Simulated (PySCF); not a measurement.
**CCl2: electronic structure in real space**

Aim: take CCl2 and localise its valence orbitals, analyse its density (charges, bond critical points, surface potential), see where an electron leaves and enters, compute its lowest excited states and pull one bond apart with RHF, UHF and CASSCF.

The runs use PySCF 2.14.0; levels as typed in each script, gas phase, geometry from GFN2-xTB.

## Step 1: The system as given

SMILES `Cl[C]Cl`, 3 atoms, charge 0, spin multiplicity 1.

Bond lengths: Cl1–C2 1.672 Å, C2–Cl3 1.672 Å. Angles: Cl1–C2–Cl3 112.9°.

Coordinates:

```xyz
3
charge 0, multiplicity 1
Cl    1.3938    0.1386    0.0000
C    -0.0001   -0.7855    0.0000
Cl   -1.3938    0.1386    0.0000
```

## Step 2: Localised orbitals (B3LYP/aug-cc-pvdz)

input.py reads:

```python
import numpy as np
from pyscf import gto, scf, dft, lo
from pyscf.data.elements import chemcore

def solve(mol, dm0=None, hcore=None):
    mf = (dft.UKS if mol.spin else dft.RKS)(mol, xc='b3lyp')
    mf.grids.level = 3
    mf = mf.density_fit(auxbasis='def2-universal-jkfit')
    mf.conv_tol, mf.max_cycle = 1e-8, 80
    if hcore is not None:
        mf.get_hcore = lambda *args: hcore
    mf.kernel(dm0)
    if not mf.converged:
        mf = mf.newton().run(mf.mo_coeff, mf.mo_occ, max_cycle=30)
    assert mf.converged, 'SCF not converged'
    return mf

mol = gto.M(atom='''
Cl     1.39378     0.13861     0.00000
C     -0.00010    -0.78551     0.00000
Cl    -1.39375     0.13863     0.00000
''', basis='aug-cc-pvdz', charge=0, spin=0, verbose=4)
mf = solve(mol)
occ_all = mf.mo_coeff[:, mf.mo_occ > 0]
occ = occ_all[:, chemcore(mol):]
loc = lo.ibo.ibo(mol, occ, iaos=lo.iao.iao(mol, occ_all))
fock, s = mf.get_fock(), mf.get_ovlp()
ortho = lo.orth_ao(mol, 'meta_lowdin')
ortho = lo.vec_lowdin(lo.iao.iao(mol, occ_all), s)
labels = lo.iao.reference_mol(mol).ao_labels(fmt=None)
vir = lo.vvo.livvo(mol, occ_all, mf.mo_coeff[:, mf.mo_occ == 0])
both = np.hstack([loc, vir])
p = (ortho.T @ s @ both) ** 2
pop = np.array([p[[l[0] == a for l in labels]].sum(0) for a in range(mol.natm)])
spd = np.array([[p[[l[0] == a and l[2][-1] == k for l in labels]].sum(0) for k in 'spd'] for a in range(mol.natm)])
eps = np.einsum('pi,pq,qi->i', both, fock, both)
for i in np.argsort(eps):
    top = np.argsort(-pop[:, i])[:3]
    print('%3d %s %9.4f Eh ' % (i + 1, 'occ' if i < loc.shape[1] else 'vir', eps[i]), '  '.join('%s%d %.3f' % (mol.atom_symbol(a), a + 1, pop[a, i]) for a in top))
np.savez('result.npz', c=both, nocc=loc.shape[1], pop=pop, spd=spd, eps=eps, e=mf.e_tot)
```

Command:

```console
$ OMP_NUM_THREADS=1 python input.py
```

What it wrote:

```text
[ENV] PYSCF_TMPDIR <dir>
[ENV] PYSCF_MAX_MEMORY 1650
[INPUT] verbose = 4
[INPUT] num. atoms = 3
[INPUT] num. electrons = 40
[INPUT] charge = 0
[INPUT] spin (= nelec alpha-beta = 2S) = 0
[INPUT] symmetry False subgroup None
[INPUT] Mole.unit = angstrom
[INPUT] Symbol           X                Y                Z      unit          X                Y                Z       unit  Magmom
[INPUT]  1 Cl     1.393780000000   0.138610000000   0.000000000000 AA    2.633862477896   0.261934938126   0.000000000000 Bohr   0.0
[INPUT]  2 C     -0.000100000000  -0.785510000000   0.000000000000 AA   -0.000188972612  -1.484398768107   0.000000000000 Bohr   0.0
[INPUT]  3 Cl    -1.393750000000   0.138630000000   0.000000000000 AA   -2.633805786113   0.261972732648   0.000000000000 Bohr   0.0

nuclear repulsion = 119.415971730037
number of shells = 24
number of NR pGTOs = 135
number of NR cGTOs = 77
basis = aug-cc-pvdz
ecp = {}

******** <class 'pyscf.df.df_jk.DFRKS'> ********
method = DFRKS
initial guess = minao
damping factor = 0
level_shift factor = 0
DIIS = <class 'pyscf.scf.diis.CDIIS'>
diis_start_cycle = 1
diis_space = 8
diis_damp = 0
SCF conv_tol = 1e-08
SCF conv_tol_grad = None
SCF max_cycles = 80
direct_scf = False
XC library pyscf.dft.libxc version 7.0.0
    S. Lehtola, C. Steigemann, M. J.T. Oliveira, and M. A.L. Marques.,  SoftwareX 7, 1–5 (2018)
XC functionals = b3lyp
    P. J. Stephens, F. J. Devlin, C. F. Chabalowski, and M. J. Frisch.,  J. Phys. Chem. 98, 11623 (1994)
radial grids:
    Treutler-Ahlrichs [JCP 102, 346 (1995); DOI:10.1063/1.469408] (M4) radial grids

becke partition: Becke, JCP 88, 2547 (1988); DOI:10.1063/1.454033
pruning grids: <function nwchem_prune at 0x7332ac997740>
grids dens level: 3
symmetrized grids: False
atomic radii adjust function: <function treutler_atomic_radii_adjust at 0x7332ac997ce0>
small_rho_cutoff = 0
Set gradient conv threshold to 0.0001
Initial guess from minao.
tot grids = 51880
******** <class 'pyscf.df.df.DF'> ********
auxbasis = def2-universal-jkfit
init E= -958.811751392242
  HOMO = -0.241175755889992  LUMO = -0.132562089036329  gap/eV = 2.95553
cycle= 1 E= -958.415254732983  delta_E= 0.396  |g|= 0.292  |ddm|= 1.85
  HOMO = -0.288825678230165  LUMO = -0.169895763841732  gap/eV = 3.23625
cycle= 2 E= -958.357889626257  delta_E= 0.0574  |g|= 0.555  |ddm|= 0.748
  HOMO = -0.250626683705303  LUMO = -0.122990540579279  gap/eV = 3.47316
cycle= 3 E= -958.438423184053  delta_E= -0.0805  |g|= 0.0396  |ddm|= 0.463
  HOMO = -0.257940948905198  LUMO = -0.125740608414793  gap/eV = 3.59735
cycle= 4 E= -958.438874639309  delta_E= -0.000451  |g|= 0.0121  |ddm|= 0.0478
  HOMO = -0.257868255382167  LUMO = -0.125576170669345  gap/eV = 3.59985
cycle= 5 E= -958.438918642588  delta_E= -4.4e-05  |g|= 0.00208  |ddm|= 0.0105
  HOMO = -0.257518110184277  LUMO = -0.125218061143869  gap/eV = 3.60007
cycle= 6 E= -958.438920111063  delta_E= -1.47e-06  |g|= 0.000316  |ddm|= 0.00345
  HOMO = -0.257573857878504  LUMO = -0.125274262864981  gap/eV = 3.60006
cycle= 7 E= -958.438920147475  delta_E= -3.64e-08  |g|= 8.49e-05  |ddm|= 0.000577
  HOMO = -0.257568624592134  LUMO = -0.125267037905052  gap/eV = 3.60011
cycle= 8 E= -958.438920151051  delta_E= -3.58e-09  |g|= 6.08e-06  |ddm|= 0.000273
  HOMO = -0.257567884738629  LUMO = -0.12526652605067  gap/eV = 3.60010
Extra cycle  E= -958.438920151062  delta_E= -1.11e-11  |g|= 3.96e-06  |ddm|= 1.38e-05
converged SCF energy = -958.438920151062
 Iterative localization: IB/P4/2x2, 8 iter; Final gradient 1.41e-10
 Iterative localization: IB/P4/2x2, 5 iter; Final gradient 1.00e-09
  1 occ   -0.7101 Eh  Cl3 1.000  C2 0.000  Cl1 0.000
  2 occ   -0.7101 Eh  Cl1 1.000  C2 0.000  Cl3 0.000
  4 occ   -0.7007 Eh  Cl3 0.575  C2 0.425  Cl1 0.000
  3 occ   -0.7005 Eh  Cl1 0.575  C2 0.425  Cl3 0.000
  5 occ   -0.4003 Eh  Cl3 0.868  C2 0.128  Cl1 0.005
  7 occ   -0.4002 Eh  Cl1 0.868  C2 0.128  Cl3 0.005
  8 occ   -0.3892 Eh  Cl3 0.980  C2 0.012  Cl1 0.007
  6 occ   -0.3892 Eh  Cl1 0.980  C2 0.012  Cl3 0.007
  9 occ   -0.3797 Eh  C2 1.000  Cl1 0.000  Cl3 0.000
 11 vir   -0.1064 Eh  C2 0.744  Cl3 0.128  Cl1 0.128
 10 vir    0.1176 Eh  C2 0.561  Cl1 0.419  Cl3 0.020
 12 vir    0.1177 Eh  C2 0.561  Cl3 0.419  Cl1 0.020
```

It took 4.2 s on 1 thread of Intel Xeon Platinum 8488C (Sapphire Rapids), shared host; peak memory 0.29 GiB.

## Step 3: Analysis of result.npz

Intrinsic bond orbitals (IBO), occupied:

- lone pair on Cl3 (s-type) (Cl3 100 %; −19.3 eV)
- lone pair on Cl1 (s-type) (Cl1 100 %; −19.3 eV)
- σ bond Cl3–C2 (Cl3 57 %, C2 42 %; −19.1 eV)
- σ bond Cl1–C2 (Cl1 57 %, C2 42 %; −19.1 eV)
- lone pair on Cl3, partly donated to C2 (Cl3 87 %, C2 13 %; −10.9 eV)
- lone pair on Cl1, partly donated to C2 (Cl1 87 %, C2 13 %; −10.9 eV)
- lone pair on Cl3 (p-type) (Cl3 98 %; −10.6 eV)
- lone pair on Cl1 (p-type) (Cl1 98 %; −10.6 eV)
- lone pair on C2 (sp0.5-type) (C2 100 %; −10.3 eV)

## Step 4: Density, bond paths and surface potential (wB97X/cc-pvdz)

input.py reads:

```python
import numpy as np
from pyscf import gto, scf, dft
from pyscf.scf import atom_ks, atom_hf
from scipy.linalg import block_diag

def solve(mol, dm0=None, hcore=None):
    mf = (dft.UKS if mol.spin else dft.RKS)(mol, xc='wb97x')
    mf.grids.level = 3
    mf = mf.density_fit(auxbasis='def2-universal-jkfit')
    mf.conv_tol, mf.max_cycle = 1e-8, 80
    if hcore is not None:
        mf.get_hcore = lambda *args: hcore
    mf.kernel(dm0)
    if not mf.converged:
        mf = mf.newton().run(mf.mo_coeff, mf.mo_occ, max_cycle=30)
    assert mf.converged, 'SCF not converged'
    return mf

mol = gto.M(atom='''
Cl     1.39378     0.13861     0.00000
C     -0.00010    -0.78551     0.00000
Cl    -1.39375     0.13863     0.00000
''', basis='cc-pvdz', charge=0, spin=0, verbose=4)
mf = solve(mol)
mf.analyze()
# spherically averaged free atoms, for the promolecule
atm = atom_ks.get_atm_nrks(mol, xc='wb97x')
pro = block_diag(*[(atm[a[0]][2] * atm[a[0]][3]) @ atm[a[0]][2].T for a in mol._atom])
np.savez('result.npz', e=mf.e_tot, c=mf.mo_coeff, occ=mf.mo_occ, eps=mf.mo_energy, pro=pro, dip=mf.dip_moment(verbose=0), s2=mf.spin_square()[0])
```

Command:

```console
$ OMP_NUM_THREADS=1 python input.py
```

What it wrote:

```text
[ENV] PYSCF_TMPDIR <dir>
[ENV] PYSCF_MAX_MEMORY 1650
[INPUT] verbose = 4
[INPUT] num. atoms = 3
[INPUT] num. electrons = 40
[INPUT] charge = 0
[INPUT] spin (= nelec alpha-beta = 2S) = 0
[INPUT] symmetry False subgroup None
[INPUT] Mole.unit = angstrom
[INPUT] Symbol           X                Y                Z      unit          X                Y                Z       unit  Magmom
[INPUT]  1 Cl     1.393780000000   0.138610000000   0.000000000000 AA    2.633862477896   0.261934938126   0.000000000000 Bohr   0.0
[INPUT]  2 C     -0.000100000000  -0.785510000000   0.000000000000 AA   -0.000188972612  -1.484398768107   0.000000000000 Bohr   0.0
[INPUT]  3 Cl    -1.393750000000   0.138630000000   0.000000000000 AA   -2.633805786113   0.261972732648   0.000000000000 Bohr   0.0

nuclear repulsion = 119.415971730037
number of shells = 15
number of NR pGTOs = 108
number of NR cGTOs = 50
basis = cc-pvdz
ecp = {}

******** <class 'pyscf.df.df_jk.DFRKS'> ********
method = DFRKS
initial guess = minao
damping factor = 0
level_shift factor = 0
DIIS = <class 'pyscf.scf.diis.CDIIS'>
diis_start_cycle = 1
diis_space = 8
diis_damp = 0
SCF conv_tol = 1e-08
SCF conv_tol_grad = None
SCF max_cycles = 80
direct_scf = False
XC library pyscf.dft.libxc version 7.0.0
    S. Lehtola, C. Steigemann, M. J.T. Oliveira, and M. A.L. Marques.,  SoftwareX 7, 1–5 (2018)
XC functionals = wb97x
    J.-D. Chai and M. Head-Gordon.,  J. Chem. Phys. 128, 084106 (2008)
radial grids:
    Treutler-Ahlrichs [JCP 102, 346 (1995); DOI:10.1063/1.469408] (M4) radial grids

becke partition: Becke, JCP 88, 2547 (1988); DOI:10.1063/1.454033
pruning grids: <function nwchem_prune at 0x70e0b679b740>
grids dens level: 3
symmetrized grids: False
atomic radii adjust function: <function treutler_atomic_radii_adjust at 0x70e0b679bce0>
small_rho_cutoff = 0
Set gradient conv threshold to 0.0001
[... 1 set-up line as earlier in the session ...]
tot grids = 51880
******** <class 'pyscf.df.df.DF'> ********
auxbasis = def2-universal-jkfit
******** <class 'pyscf.df.df.DF'> ********
auxbasis = auxmol.basis = def2-universal-jkfit
init E= -958.737184819988
  HOMO = -0.233901554167891  LUMO = -0.0864934328035074  gap/eV = 4.01118
cycle= 1 E= -958.31357938012  delta_E= 0.424  |g|= 0.477  |ddm|= 1.91
  HOMO = -0.403273885692385  LUMO = -0.114775130394936  gap/eV = 7.85045
cycle= 2 E= -958.310751353137  delta_E= 0.00283  |g|= 0.533  |ddm|= 0.827
  HOMO = -0.346422636135014  LUMO = -0.0297358437767359  gap/eV = 8.61749
cycle= 3 E= -958.382428605873  delta_E= -0.0717  |g|= 0.0238  |ddm|= 0.409
  HOMO = -0.348062644550526  LUMO = -0.0256609638310452  gap/eV = 8.77300
cycle= 4 E= -958.382825536151  delta_E= -0.000397  |g|= 0.0114  |ddm|= 0.0759
  HOMO = -0.348349180134312  LUMO = -0.0256417943268892  gap/eV = 8.78132
cycle= 5 E= -958.382914683405  delta_E= -8.91e-05  |g|= 0.00355  |ddm|= 0.037
  HOMO = -0.347839936264524  LUMO = -0.0252132531686906  gap/eV = 8.77912
cycle= 6 E= -958.382934209526  delta_E= -1.95e-05  |g|= 0.00082  |ddm|= 0.0252
  HOMO = -0.347929076405245  LUMO = -0.0252450887880704  gap/eV = 8.78068
cycle= 7 E= -958.382935358477  delta_E= -1.15e-06  |g|= 0.00017  |ddm|= 0.00648
  HOMO = -0.347903974473232  LUMO = -0.0252038519847919  gap/eV = 8.78112
cycle= 8 E= -958.382935389869  delta_E= -3.14e-08  |g|= 3.88e-05  |ddm|= 0.000769
  HOMO = -0.347909052522363  LUMO = -0.0252072707190629  gap/eV = 8.78116
cycle= 9 E= -958.382935391333  delta_E= -1.46e-09  |g|= 7.68e-06  |ddm|= 0.000123
  HOMO = -0.347910260552003  LUMO = -0.0252086675559855  gap/eV = 8.78116
Extra cycle  E= -958.382935391369  delta_E= -3.62e-11  |g|= 3.88e-06  |ddm|= 1.38e-05
converged SCF energy = -958.382935391369
**** SCF Summaries ****
Total Energy =                        -958.382935391369074
Nuclear Repulsion Energy =             119.415971730036802
One-electron Energy =                -1558.524248397772453
Two-electron Energy =                  480.725341276366578
Two-electron Coulomb Energy =          542.567564417393100
DFT Exchange-Correlation Energy =      -61.842223141026537
HOMO-LUMO gap [eV] =                     8.781157616283567
**** MO energy ****
MO #1   energy= -101.557665480049  occ= 2
MO #2   energy= -101.557629778137  occ= 2
MO #3   energy= -10.4110937184973  occ= 2
MO #4   energy= -9.59723147293877  occ= 2
MO #5   energy= -9.59714614422601  occ= 2
MO #6   energy= -7.35748616463938  occ= 2
MO #7   energy= -7.35744741825477  occ= 2
MO #8   energy= -7.3511513342514   occ= 2
MO #9   energy= -7.35111105576971  occ= 2
MO #10  energy= -7.34711596060743  occ= 2
MO #11  energy= -7.34707714000296  occ= 2
MO #12  energy= -1.0882133879005   occ= 2
MO #13  energy= -0.998105813639805 occ= 2
MO #14  energy= -0.727111530299585 occ= 2
MO #15  energy= -0.586735094873154 occ= 2
MO #16  energy= -0.537307734613587 occ= 2
MO #17  energy= -0.536693441660831 occ= 2
MO #18  energy= -0.459297353576009 occ= 2
MO #19  energy= -0.439868289507745 occ= 2
MO #20  energy= -0.347910260552003 occ= 2
MO #21  energy= -0.0252086675559855 occ= 0
MO #22  energy= 0.118131586903593  occ= 0
MO #23  energy= 0.182081479831562  occ= 0
MO #24  energy= 0.487093408540985  occ= 0
MO #25  energy= 0.532048352691935  occ= 0
MO #26  energy= 0.557734500330598  occ= 0
MO #27  energy= 0.56948808095986   occ= 0
MO #28  energy= 0.576586534690372  occ= 0
MO #29  energy= 0.610452641412102  occ= 0
MO #30  energy= 0.628202020787634  occ= 0
MO #31  energy= 0.630569547427429  occ= 0
MO #32  energy= 0.64282062586677   occ= 0
MO #33  energy= 0.654928436821113  occ= 0
MO #34  energy= 0.708900500598292  occ= 0
MO #35  energy= 0.743668510313829  occ= 0
MO #36  energy= 0.75570759092628   occ= 0
MO #37  energy= 0.791944859529756  occ= 0
MO #38  energy= 0.809267405653604  occ= 0
MO #39  energy= 0.814485769825327  occ= 0
MO #40  energy= 0.860654238976633  occ= 0
MO #41  energy= 0.923011629314213  occ= 0
MO #42  energy= 0.989782872015534  occ= 0
MO #43  energy= 1.03844932554575   occ= 0
MO #44  energy= 1.20018696193414   occ= 0
MO #45  energy= 1.31367342499644   occ= 0
MO #46  energy= 1.43805836542961   occ= 0
MO #47  energy= 1.50964739481648   occ= 0
MO #48  energy= 1.59077871722036   occ= 0
MO #49  energy= 1.8457857399078    occ= 0
MO #50  energy= 1.89671011490428   occ= 0
 ** Mulliken pop on meta-lowdin orthogonal AOs  **
 ** Mulliken pop  **
pop of  0 Cl 1s           2.00000
pop of  0 Cl 2s           1.99983
pop of  0 Cl 3s           1.83907
pop of  0 Cl 4s           0.00442
pop of  0 Cl 2px          1.99994
pop of  0 Cl 2py          1.99996
pop of  0 Cl 2pz          1.99995
pop of  0 Cl 3px          1.48786
pop of  0 Cl 3py          1.78002
pop of  0 Cl 3pz          1.76686
pop of  0 Cl 4px          0.00734
pop of  0 Cl 4py          0.00469
pop of  0 Cl 4pz          0.00122
pop of  0 Cl 3dxy         0.00725
pop of  0 Cl 3dyz         0.00091
pop of  0 Cl 3dz^2        0.00229
pop of  0 Cl 3dxz         0.00302
pop of  0 Cl 3dx2-y2      0.00511
pop of  1 C 1s            1.99992
pop of  1 C 2s            1.58924
pop of  1 C 3s            0.01450
pop of  1 C 2px           0.79188
pop of  1 C 2py           1.29280
pop of  1 C 2pz           0.44934
pop of  1 C 3px           0.01202
pop of  1 C 3py           0.00313
pop of  1 C 3pz           0.00004
pop of  1 C 3dxy          0.01006
pop of  1 C 3dyz          0.00384
pop of  1 C 3dz^2         0.00524
pop of  1 C 3dxz          0.00294
pop of  1 C 3dx2-y2       0.00573
pop of  2 Cl 1s           2.00000
pop of  2 Cl 2s           1.99983
pop of  2 Cl 3s           1.83899
pop of  2 Cl 4s           0.00442
pop of  2 Cl 2px          1.99994
pop of  2 Cl 2py          1.99996
pop of  2 Cl 2pz          1.99995
pop of  2 Cl 3px          1.48788
pop of  2 Cl 3py          1.77995
pop of  2 Cl 3pz          1.76675
pop of  2 Cl 4px          0.00734
pop of  2 Cl 4py          0.00470
pop of  2 Cl 4pz          0.00122
pop of  2 Cl 3dxy         0.00725
pop of  2 Cl 3dyz         0.00091
pop of  2 Cl 3dz^2        0.00230
pop of  2 Cl 3dxz         0.00303
pop of  2 Cl 3dx2-y2      0.00511
 ** Mulliken atomic charges  **
charge of    0Cl =      0.09024
charge of    1C =     -0.18069
charge of    2Cl =      0.09045
Dipole moment(X, Y, Z, Debye): -0.00104,  1.36676, -0.00000
Spherically averaged atomic KS for {'C', 'Cl'}

******** <class 'pyscf.scf.atom_ks.AtomSphAverageRKS'> ********
method = AtomSphAverageRKS
initial guess = vsap
damping factor = 0
level_shift factor = 0
diis_start_cycle = 1
diis_space = 12
SCF conv_tol = 1e-09
SCF conv_tol_grad = None
SCF max_cycles = 50
direct_scf = True
direct_scf_tol = 1e-13
XC library pyscf.dft.libxc version 7.0.0
    S. Lehtola, C. Steigemann, M. J.T. Oliveira, and M. A.L. Marques.,  SoftwareX 7, 1–5 (2018)
XC functionals = wb97x
    J.-D. Chai and M. Head-Gordon.,  J. Chem. Phys. 128, 084106 (2008)
radial grids:
    Treutler-Ahlrichs [JCP 102, 346 (1995); DOI:10.1063/1.469408] (M4) radial grids

becke partition: Becke, JCP 88, 2547 (1988); DOI:10.1063/1.454033
pruning grids: <function nwchem_prune at 0x70e0b679b740>
grids dens level: 3
symmetrized grids: False
atomic radii adjust function: <function treutler_atomic_radii_adjust at 0x70e0b679bce0>
User specified grid scheme (100, 434)
small_rho_cutoff = 0
Set gradient conv threshold to 3.16228e-05
tot grids = 23744
init E= -340.588681316574
cycle= 1 E= -340.589979809958  delta_E= -0.0013  |g|=    0  |ddm|= 0.0597
cycle= 2 E= -340.5900031389  delta_E= -2.33e-05  |g|=    0  |ddm|= 0.0166
cycle= 3 E= -340.59000613227  delta_E= -2.99e-06  |g|=    0  |ddm|= 0.0054
cycle= 4 E= -340.59000654934  delta_E= -4.17e-07  |g|=    0  |ddm|= 0.00217
cycle= 5 E= -340.590006608187  delta_E= -5.88e-08  |g|=    0  |ddm|= 0.000788
cycle= 6 E= -340.590006616517  delta_E= -8.33e-09  |g|=    0  |ddm|= 0.000301
cycle= 7 E= -340.590006617797  delta_E= -1.28e-09  |g|=    0  |ddm|= 6.03e-05
cycle= 8 E= -340.590006617871  delta_E= -7.39e-11  |g|=    0  |ddm|= 1.14e-05
Extra cycle  E= -340.590006617889  delta_E= -1.8e-11  |g|=    0  |ddm|= 1.37e-05
Atomic HF for atom  Cl  converged. SCF energy = -340.590006617889

******** <class 'pyscf.scf.atom_ks.AtomSphAverageRKS'> ********
method = AtomSphAverageRKS
initial guess = vsap
damping factor = 0
level_shift factor = 0
diis_start_cycle = 1
diis_space = 12
SCF conv_tol = 1e-09
SCF conv_tol_grad = None
SCF max_cycles = 50
direct_scf = True
direct_scf_tol = 1e-13
XC library pyscf.dft.libxc version 7.0.0
    S. Lehtola, C. Steigemann, M. J.T. Oliveira, and M. A.L. Marques.,  SoftwareX 7, 1–5 (2018)
XC functionals = wb97x
    J.-D. Chai and M. Head-Gordon.,  J. Chem. Phys. 128, 084106 (2008)
radial grids:
    Treutler-Ahlrichs [JCP 102, 346 (1995); DOI:10.1063/1.469408] (M4) radial grids

becke partition: Becke, JCP 88, 2547 (1988); DOI:10.1063/1.454033
pruning grids: <function nwchem_prune at 0x70e0b679b740>
grids dens level: 3
symmetrized grids: False
atomic radii adjust function: <function treutler_atomic_radii_adjust at 0x70e0b679bce0>
User specified grid scheme (100, 434)
small_rho_cutoff = 0
Set gradient conv threshold to 3.16228e-05
tot grids = 24752
init E= 81.840211483295
cycle= 1 E= 81.8280952540827  delta_E= -0.0121  |g|=    0  |ddm|= 0.333
cycle= 2 E= 81.8266737921136  delta_E= -0.00142  |g|=    0  |ddm|= 0.0843
cycle= 3 E= 81.8264941648268  delta_E= -0.00018  |g|=    0  |ddm|= 0.0366
cycle= 4 E= 81.8264703197153  delta_E= -2.38e-05  |g|=    0  |ddm|= 0.012
cycle= 5 E= 81.8264671429133  delta_E= -3.18e-06  |g|=    0  |ddm|= 0.00466
cycle= 6 E= 81.8264667175399  delta_E= -4.25e-07  |g|=    0  |ddm|= 0.00165
cycle= 7 E= 81.8264666605823  delta_E= -5.7e-08  |g|=    0  |ddm|= 0.000615
cycle= 8 E= 81.8264666529515  delta_E= -7.63e-09  |g|=    0  |ddm|= 0.000223
cycle= 9 E= 81.8264666519293  delta_E= -1.02e-09  |g|=    0  |ddm|= 8.2e-05
cycle= 10 E= 81.8264666517828  delta_E= -1.46e-10  |g|=    0  |ddm|= 1.6e-05
Extra cycle  E= 81.8264666517727  delta_E= -1.01e-11  |g|=    0  |ddm|= 8.11e-06
Atomic HF for atom  C  converged. SCF energy = 81.8264666517727
```

Run time: 3.8 s. Hardware: 1 thread of Intel Xeon Platinum 8488C (Sapphire Rapids), shared host; peak memory 0.22 GiB.

The free atoms at the end serve only for the promolecule density; their printed energies are not used.

## Step 5: Post-processing

Deformation density: the molecule less spherical free atoms.

C2–Cl3 and Cl1–C2: +0.26 e/Å³ at the bond critical point (bond length 1.67 Å, Mayer order 1.3). In all, 0.8 electrons are displaced relative to the promolecule.

The highest Hirshfeld charge is on Cl1 and Cl3 (+0.03 e), the lowest on C2 (−0.06 e).

Topology of the density (QTAIM).

3 nuclei, 2 bond, 0 ring and 0 cage critical points: 3 − 2 + 0 − 0 = 1, as the Poincaré–Hopf relation requires.

```csv
bond,length (Å),ρ (a.u.),∇²ρ (a.u.),ε,H (a.u.)
C2–Cl3 (×2),1.672,0.229,−0.40,0.06,−0.192
```

Shared-shell (covalent): ρ = 0.229, ∇²ρ = −0.40, H = −0.192 a.u.

On the 0.001 a.u. surface of the density.

The lowest local ionisation energy is 10.5 eV, 2.1 Å from C2. Further minima include 13.3 eV, 2.1 Å from Cl3, and at symmetry-equivalent points; 13.4 eV, 2.1 Å from Cl1, and at symmetry-equivalent points. For comparison, the highest occupied orbital lies at −9.5 eV.

(Part 1 of 4 ends here.)
